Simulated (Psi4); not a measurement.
# wB97X/cc-pVTZ run of CH3N (SMILES C=N)

Aim: the energy change on altering one bond length of CH3N at wB97X/cc-pVTZ, from 2 runs. 

The results are computed with Psi4 1.11.

3 further runs of the same task are left out: 3 set aside as unsound or not needed.

**What was measured.**

From NIST CCCBDB, for the gas: dipole moment 2 D.

How close the calculation comes is told below.

### Step 1. The molecule

CH3N has 5 atoms, charge 0, and is taken as a singlet. SMILES: `C=N`. Geometry: relaxed at PBE0-D4/def2-TZVP.

Bond lengths: C1–N2 1.261 Å, C1–H3 1.096 Å, C1–H4 1.092 Å, N2–H5 1.021 Å. Angles: C1–N2–H5 111.0°, N2–C1–H3 124.9°, N2–C1–H4 118.8°, H3–C1–H4 116.3°.

### Step 2. Energy and gradient at wB97X/cc-pVTZ

The input, calc.in:

```
memory 1600 mb

molecule {
  C     -0.037200    -0.386500     0.038000
  N      0.623200     0.654300    -0.225900
  H     -1.090200    -0.400600     0.342700
  H      0.457500    -1.356900    -0.036200
  H      0.046700     1.489800    -0.118600
  symmetry c1
}

set globals {
  basis cc-pVTZ
  puream true
  e_convergence 1e-09
  d_convergence 1e-08
  scf_type pk
  dft_radial_points 99
  dft_spherical_points 590
}

result, w = gradient('wb97x', return_wfn=True)
oeprop(w, 'MULLIKEN_CHARGES', 'LOWDIN_CHARGES', 'WIBERG_LOWDIN_INDICES')
print_variables()
```

Started as:

```
$ psi4 -i calc.in -o calc.out -n 1
```

calc.out:

```text
[...]
  Running in c1 symmetry.
[...]
  Nuclear repulsion =   33.051917185351492
[...]
  Multiplicity = 1
[...]
  Nalpha       = 8
  Nbeta        = 8
[...]
    Number of basis functions: 102
[...]
   @RKS iter   1:   -94.52209774783866   -5.35778e-01   4.96731e-03 ADIIS/DIIS
[...]
   @RKS iter  10:   -94.63491921848663   -2.57643e-11   8.12444e-09 DIIS
[...]
    Orbital Energies [Eh]
    ---------------------
    Doubly Occupied:
       1A    -14.390999     2A    -10.305030     3A     -1.036796
       4A     -0.742495     5A     -0.616751     6A     -0.539973
       7A     -0.442378     8A     -0.375623
[...]
  @RKS Final Energy:   -94.63491921848663
   => Energetics <=
    Nuclear Repulsion Energy =             33.0519171853514919
    One-Electron Energy =                -192.3420467200347161
    Two-Electron Energy =                  73.9142066391667782
    DFT Exchange-Correlation Energy =      -9.2589963229701944
    Empirical Dispersion Energy =           0.0000000000000000
    VV10 Nonlocal Energy =                  0.0000000000000000
    Total Energy =                        -94.6349192184866297
[...]
 Multipole Moments:
 ------------------------------------------------------------------------------------
     Multipole            Electronic (a.u.)      Nuclear  (a.u.)        Total (a.u.)
 ------------------------------------------------------------------------------------
 L = 1.  Multiply by 2.5417464519 to convert [e a0] to [Debye]
 Dipole X            :          0.5551428           -1.2954626           -0.7403198
 Dipole Y            :          0.4970315           -0.6646495           -0.1676180
 Dipole Z            :         -0.1951812            0.4205186            0.2253374
 Magnitude           :                                                    0.7917993
[...]
  -Total Gradient:
     Atom            X                  Y                   Z
    ------   -----------------  -----------------  -----------------
       1        0.000901804726     0.001367728992    -0.000358522344
       2        0.000890822691    -0.001558167455    -0.000145024524
       3       -0.001752894534    -0.000538760443     0.000544688409
       4        0.000633826643    -0.001214560923    -0.000097135077
       5       -0.000660364763     0.001936428550     0.000052714847
[...]
  Mulliken Charges: (a.u.)
   Center  Symbol    Alpha    Beta     Spin     Total
       1     C     3.06005  3.06005  0.00000 -0.12010
       2     N     3.61789  3.61789  0.00000 -0.23579
       3     H     0.45695  0.45695  0.00000  0.08610
       4     H     0.44108  0.44108  0.00000  0.11785
       5     H     0.42403  0.42403  0.00000  0.15194
   Total alpha =  8.00000, Total beta =  8.00000, Total charge = -0.00000
  Lowdin Charges: (a.u.)
   Center  Symbol    Alpha    Beta     Spin     Total
       1     C     3.00872  3.00872  0.00000 -0.01743
[...]
```

It took 19 s on 1 thread of INTEL XEON PLATINUM 8581C at 2.10GHz (Emerald Rapids), shared host; peak memory 0.81 GiB.

### Step 3. The distorted shape

The input, run.py:

```python
import psi4

psi4.set_memory('1600 MB')
psi4.set_num_threads(1)
psi4.core.set_output_file('output.dat', False)

molecule = psi4.geometry("""
0 1
C     -0.235299    -0.698706     0.117161
N      0.623200     0.654300    -0.225900
H     -1.288299    -0.712806     0.421861
H      0.259401    -1.669106     0.042961
H      0.046700     1.489800    -0.118600
symmetry c1
no_reorient
no_com
""")

psi4.set_options({
    'basis': 'cc-pVTZ',
    'reference': 'rks',
    'puream': True,
    'e_convergence': 1e-09,
    'd_convergence': 1e-08,
    'scf_type': 'pk',
    'dft_radial_points': 99,
    'dft_spherical_points': 590,
})

e_tot, wfn = psi4.gradient("wb97x", return_wfn=True)
psi4.oeprop(wfn, "LOWDIN_CHARGES", "MAYER_INDICES", "WIBERG_LOWDIN_INDICES", title="WB97X")
print('gradient / Eh bohr^-1')
print(e_tot.np.round(6))
print(f'energy = {wfn.energy():.10f} Eh')
```

Started as:

```
$ python run.py
```

output.dat:

```text
[...]
  Running in c1 symmetry.
[...]
  Nuclear repulsion =   28.164236005554532
[...]
  Multiplicity = 1
[...]
  Nalpha       = 8
  Nbeta        = 8
[...]
    Number of basis functions: 102
[...]
   @RKS iter   1:   -94.42580129911123   -9.38715e-01   4.68112e-03 ADIIS/DIIS
[...]
   @RKS iter  11:   -94.53249605234572   -4.96954e-11   7.77475e-09 DIIS
[...]
    Orbital Energies [Eh]
    ---------------------
    Doubly Occupied:
       1A    -14.431146     2A    -10.357048     3A     -0.940345
       4A     -0.780600     5A     -0.573631     6A     -0.523794
       7A     -0.394964     8A     -0.373298
[...]
  @RKS Final Energy:   -94.53249605234572
   => Energetics <=
    Nuclear Repulsion Energy =             28.1642360055545318
    One-Electron Energy =                -182.6164921571628952
    Two-Electron Energy =                  69.0116807246448332
    DFT Exchange-Correlation Energy =      -9.0919206253821816
    Empirical Dispersion Energy =           0.0000000000000000
    VV10 Nonlocal Energy =                  0.0000000000000000
    Total Energy =                        -94.5324960523457207
[...]
 Multipole Moments:
 ------------------------------------------------------------------------------------
     Multipole            Electronic (a.u.)      Nuclear  (a.u.)        Total (a.u.)
 ------------------------------------------------------------------------------------
 L = 1.  Multiply by 2.5417464519 to convert [e a0] to [Debye]
 Dipole X            :         -4.5494636            3.7197520           -0.8297116
 Dipole Y            :          0.6033624           -0.9528906           -0.3495283
 Dipole Z            :          1.2695008           -1.0055459            0.2639549
 Magnitude           :                                                    0.9382236
[...]
  -Total Gradient:
     Atom            X                  Y                   Z
    ------   -----------------  -----------------  -----------------
       1       -0.080122787085    -0.150988401510     0.033760222949
       2        0.078528870709     0.163741733548    -0.034200613179
       3       -0.007298748832    -0.009266865552     0.002759688499
       4       -0.006596142945    -0.012393086135     0.002776814889
       5        0.015518841879     0.008918110995    -0.005105595105
[...]
```

Standard output:

```text
gradient / Eh bohr^-1
[[-0.080123 -0.150988  0.03376 ]
 [ 0.078529  0.163742 -0.034201]
 [-0.007299 -0.009267  0.00276 ]
 [-0.006596 -0.012393  0.002777]
 [ 0.015519  0.008918 -0.005106]]
energy = -94.5324960523 Eh
```

Wall time 22 s (1 thread of INTEL XEON PLATINUM 8581C at 2.10GHz (Emerald Rapids), shared host); peak memory 0.8 GiB.

### Step 4. Summary of results

At wB97X/cc-pVTZ:

| quantity | value |
| --- | --- |
| first shape: total energy | -94.63492 Eh |
| first shape: dipole moment | 2.01 D |
| first shape: HOMO energy | -10.22 eV |
| first shape: LUMO energy | 2.07 eV |
| first shape: HOMO–LUMO gap | 12.29 eV |
| first shape: largest force on an atom | 0.105 eV/Å |
| distorted shape: total energy | -94.53250 Eh |
| distorted shape: dipole moment | 2.38 D |
| distorted shape: HOMO energy | -10.16 eV |
| distorted shape: LUMO energy | -0.11 eV |
| distorted shape: HOMO–LUMO gap | 10.05 eV |
| distorted shape: largest force on an atom | 9.502 eV/Å |
| energy change with the C1–N2 bond stretched from 1.261 to 1.639 Å | 2.787 eV |

**Reading.** With the C1–N2 bond stretched from 1.261 to 1.639 Å the energy rises by 2.79 eV (64 kcal/mol). The first shape isn't relaxed at this level, so the change isn't measured from a minimum. Experiment gives 2.00 D for the dipole moment (NIST CCCBDB), so the computed value is 0.01 D (0.6 %) too high.
